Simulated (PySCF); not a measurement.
# CPO− (SMILES [O-]C#P) at B2PLYP/STO-3G

Aim: the vertical singlet–triplet gap of CPO− at B2PLYP/STO-3G, from 2 runs. Input form: a Python script.

The results are computed with PySCF 2.14.0.

7 further runs of the same task are left out: 7 set aside as unsound or not needed.

## 1. Starting point

The species is CPO− (3 atoms), meant as a singlet with charge -1. As SMILES, `[O-]C#P`. The coordinates come from a GFN2-xTB relaxation.

Bond lengths: O1–C2 1.191 Å, C2–P3 1.580 Å. Angles: O1–C2–P3 179.9°.

## 2. A single-point energy at B2PLYP/STO-3G

calc.py reads:

```python
# [O-]C#P
from pyscf import gto, dft, mp

mol = gto.M(
    atom='''
O    0.777240   0.927660   0.529290
C    0.076510   0.090600   0.052160
P   -0.853750  -1.018250  -0.581450
''',
    verbose=4,
    basis='sto-3g',
    max_memory=1860,
    spin=0,
    charge=-1,
)

myscf = dft.RKS(mol)
myscf.xc = '0.53*HF + 0.47*B88, 0.73*LYP'
myscf.grids.level = 5
myscf.conv_tol = 1e-10
myscf.kernel()
if not myscf.converged:
    myscf = myscf.newton().run(myscf.mo_coeff, myscf.mo_occ)

pt = mp.MP2(myscf, frozen=7).run()
e_final = myscf.e_tot + 0.27 * pt.e_corr
print('PT2 part  %.8f' % (0.27 * pt.e_corr))
print('E = %.10f Eh' % e_final)
```

Launch:

```console
OMP_NUM_THREADS=1 python calc.py
```

What it wrote:

```text
PySCF version 2.14.0

[INPUT] num. atoms = 3
[INPUT] num. electrons = 30
[INPUT] charge = -1
[INPUT] spin (= nelec alpha-beta = 2S) = 0
[INPUT] symmetry False subgroup None
[INPUT] Mole.unit = angstrom
[INPUT] Symbol           X                Y                Z      unit          X                Y                Z       unit  Magmom
[INPUT]  1 O      0.777240000000   0.927660000000   0.529290000000 AA    1.468770733057   1.753023336714   1.000213140471 Bohr   0.0
[INPUT]  2 C      0.076510000000   0.090600000000   0.052160000000 AA    0.144582945790   0.171209186886   0.098568114657 Bohr   0.0
[INPUT]  3 P     -0.853750000000  -1.018250000000  -0.581450000000 AA   -1.613353678847  -1.924213626338  -1.098781255128 Bohr   0.0

nuclear repulsion = 74.3769859459916
number of shells = 11
number of NR pGTOs = 57
number of NR cGTOs = 19
basis = sto-3g
ecp = {}

******** <class 'pyscf.dft.rks.RKS'> ********
method = RKS
initial guess = minao
damping factor = 0
level_shift factor = 0
DIIS = <class 'pyscf.scf.diis.CDIIS'>
diis_start_cycle = 1
diis_space = 8
diis_damp = 0
SCF conv_tol = 1e-10
SCF conv_tol_grad = None
SCF max_cycles = 50
direct_scf = True
direct_scf_tol = 1e-13
XC library pyscf.dft.libxc version 7.0.0
    S. Lehtola, C. Steigemann, M. J.T. Oliveira, and M. A.L. Marques.,  SoftwareX 7, 1–5 (2018)
XC functionals = 0.53*HF + 0.47*B88, 0.73*LYP
    A. D. Becke.,  Phys. Rev. A 38, 3098 (1988)
    C. Lee, W. Yang, and R. G. Parr.,  Phys. Rev. B 37, 785 (1988)
    B. Miehlich, A. Savin, H. Stoll, and H. Preuss.,  Chem. Phys. Lett. 157, 200 (1989)
radial grids:
    Treutler-Ahlrichs [JCP 102, 346 (1995); DOI:10.1063/1.469408] (M4) radial grids

becke partition: Becke, JCP 88, 2547 (1988); DOI:10.1063/1.454033
pruning grids: <function nwchem_prune>
grids dens level: 5
symmetrized grids: False
atomic radii adjust function: <function treutler_atomic_radii_adjust>
small_rho_cutoff = 0
Set gradient conv threshold to 1e-05
Initial guess from minao.
tot grids = 129544
init E= -449.152315191481
  HOMO = -0.18099355941778  LUMO = 0.100351832579474  gap/eV = 7.65580
cycle= 1 E= -448.683520427757  delta_E= 0.469  |g|= 0.46  |ddm|= 2.97
  HOMO = 0.217932887177001  LUMO = 0.545191619959809  gap/eV = 8.90516
cycle= 2 E= -448.638519747412  delta_E= 0.045  |g|= 0.648  |ddm|= 1.16
  HOMO = 0.205253207632671  LUMO = 0.558501145283838  gap/eV = 9.61237
cycle= 3 E= -448.741539229288  delta_E= -0.103  |g|= 0.128  |ddm|= 0.734
  HOMO = 0.204027242661399  LUMO = 0.568825447177553  gap/eV = 9.92666
cycle= 4 E= -448.747105370287  delta_E= -0.00557  |g|= 0.032  |ddm|= 0.235
  HOMO = 0.203766973230457  LUMO = 0.567714745818155  gap/eV = 9.90352
cycle= 5 E= -448.747486984459  delta_E= -0.000382  |g|= 0.00211  |ddm|= 0.0506
  HOMO = 0.203772920889135  LUMO = 0.567804483517581  gap/eV = 9.90580
cycle= 6 E= -448.74748860979  delta_E= -1.63e-06  |g|= 2.92e-05  |ddm|= 0.00328
  HOMO = 0.203778724228337  LUMO = 0.567799416523179  gap/eV = 9.90551
cycle= 7 E= -448.747488610299  delta_E= -5.09e-10  |g|= 1.51e-05  |ddm|= 9.47e-05
  HOMO = 0.203778065803138  LUMO = 0.567800815926128  gap/eV = 9.90556
cycle= 8 E= -448.747488610377  delta_E= -7.75e-11  |g|= 4.63e-07  |ddm|= 2.77e-05
  HOMO = 0.203778081814838  LUMO = 0.567800761349276  gap/eV = 9.90556
Extra cycle  E= -448.747488610377  delta_E= -1.14e-13  |g|= 6.18e-07  |ddm|= 1.58e-06
converged SCF energy = -448.747488610377

******** <class 'pyscf.mp.mp2.RMP2'> ********
nocc = 8, nmo = 12
frozen orbitals 7
E(RMP2) = -449.013752554083  E_corr = -0.266263943705718
E(SCS-RMP2) = -449.003127576481  E_corr = -0.255638966103643
E_corr(same-spin) = -0.0737051150114056
E_corr(oppo-spin) = -0.192558828694312
PT2 part  -0.07189126
E = -448.8193798752 Eh
```

Run time: 2.8 s. Hardware: 1 thread of Intel Xeon Platinum 8375C at 2.90GHz (Ice Lake), shared host; peak memory 0.19 GiB.

## 3. The triplet, same level

run.py reads:

```python
from pyscf import gto, dft, mp

system = gto.Mole()
system.atom = '''
O      1.468771     1.753023     1.000213
C      0.144583     0.171209     0.098568
P     -1.613354    -1.924214    -1.098781
'''
system.basis = 'sto-3g'
system.verbose = 3
system.max_memory = 1860
system.spin = 2
system.unit = 'bohr'
system.charge = -1
system.build()

calc0 = dft.UKS(system)
calc0.xc = '0.53*HF + 0.47*B88, 0.73*LYP'
calc0.conv_tol = 1e-10
calc0.grids.level = 5
calc0.kernel()
if not calc0.converged:
    calc0 = calc0.newton().run(calc0.mo_coeff, calc0.mo_occ)

pt = mp.MP2(calc0, frozen=7).run()
e_tot = calc0.e_tot + 0.27 * pt.e_corr
print('PT2 part  %.8f' % (0.27 * pt.e_corr))
print('E(%s) = %.9f' % ('B2PLYP', e_tot))
```

Launch:

```console
OMP_NUM_THREADS=1 python run.py
```

What it wrote:

```text
WARN: HOMO 0.100351818390425 >= LUMO -0.18099353968122

converged SCF energy = -448.606863910123  <S^2> = 2.002262  2S+1 = 3.0015076
E(UMP2) = -448.753791924689  E_corr = -0.146928014565291
E(SCS-UMP2) = -448.748721707905  E_corr = -0.141857797781995
PT2 part  -0.03967056
E(B2PLYP) = -448.646534474
```

Run time: 5.4 s. Hardware: 1 thread of Intel Xeon Platinum 8375C at 2.90GHz (Ice Lake), shared host; peak memory 0.2 GiB.

## 4. Outcome

Level: B2PLYP/STO-3G, 7 core orbitals frozen.

| quantity | value |
| --- | --- |
| singlet: total energy | -448.81938 Eh |
| singlet: HOMO energy (SCF part's orbitals) | 5.55 eV |
| singlet: LUMO energy (SCF part's orbitals) | 15.45 eV |
| singlet: HOMO–LUMO gap (to an unbound level, set by the basis) | 9.91 eV |
| triplet: total energy | -448.64653 Eh |
| triplet: HOMO energy (SCF part's orbitals) (highest over α and β) | 9.34 eV |
| triplet: LUMO energy (SCF part's orbitals) (lowest over α and β) | 11.52 eV |
| triplet: ⟨S²⟩ | 2.002 |
| vertical energy of the triplet above the singlet | 4.703 eV |

**Reading.** At this shape the triplet lies 4.70 eV (108 kcal/mol) above the singlet. For an anion a state so high probably lies above electron detachment. In a minimal basis such a difference can be off by several eV, whatever the method. Mulliken charges (singlet) run from -0.40 on O1 to -0.24 on C2; they depend strongly on the basis. The HOMO (singlet) lies at positive energy, 5.55 eV; only total energies tell whether the electron is bound. The HOMO (triplet) lies at positive energy, 9.34 eV; only total energies tell whether the electron is bound.
